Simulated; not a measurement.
Body-centred tetragonal In, relaxed (plane waves) with several density functionals, some with dispersion corrections (D3, D4) or non-local correlation (rVV10). Each gives its own volume and its own bulk modulus:

```json
[
 {"level": "LDA", "V0 (Å³/atom)": "24.596", "bulk modulus (GPa)": "49.8", "ln V0": "3.2026", "ln B0": "3.9080"},
 {"level": "r²SCAN+rVV10", "V0 (Å³/atom)": "25.666", "bulk modulus (GPa)": "46.0", "ln V0": "3.2452", "ln B0": "3.8286"},
 {"level": "r²SCAN-D4", "V0 (Å³/atom)": "25.865", "bulk modulus (GPa)": "44.5", "ln V0": "3.2529", "ln B0": "3.7955"},
 {"level": "PBE-D3(BJ)", "V0 (Å³/atom)": "26.056", "bulk modulus (GPa)": "41.7", "ln V0": "3.2602", "ln B0": "3.7305"},
 {"level": "PBE-D4", "V0 (Å³/atom)": "26.066", "bulk modulus (GPa)": "41.9", "ln V0": "3.2606", "ln B0": "3.7353"},
 {"level": "rVV10", "V0 (Å³/atom)": "28.111", "bulk modulus (GPa)": "33.6", "ln V0": "3.3362", "ln B0": "3.5145"}
]
```

Task: Fit a straight line to ln B0 against ln V0. What does it predict for PBEsol, whose volume is 25.549 Å³/atom?

Result: With x = ln V0 and y = ln B0: means 3.25962 and 3.75207; Σ(Δx Δy) = -0.0285, Σ(Δx²) = 0.00937, so the slope is -3.04. At x = 3.2406 the line gives y = 3.75207 + (-3.04) × (3.2406 − 3.25962) = 3.8099, or 45.1 GPa. The run with PBEsol gives 44.9 GPa, -0.4 % from the line. The rows used scatter about it by up to 3.3 %, while the largest value lies 48 % above the smallest.

Measured: 44.7 GPa (measured, copied from a table, unchecked, extrapolated to 0 K and zero-point effects removed; as tabulated in Lejaeghere et al. (2013), arXiv:1204.2733).

The program's density-functional and Hartree–Fock values are scalar-relativistic unless marked +SOC, with PAW data made under PBE.

The program is a first-principles code.
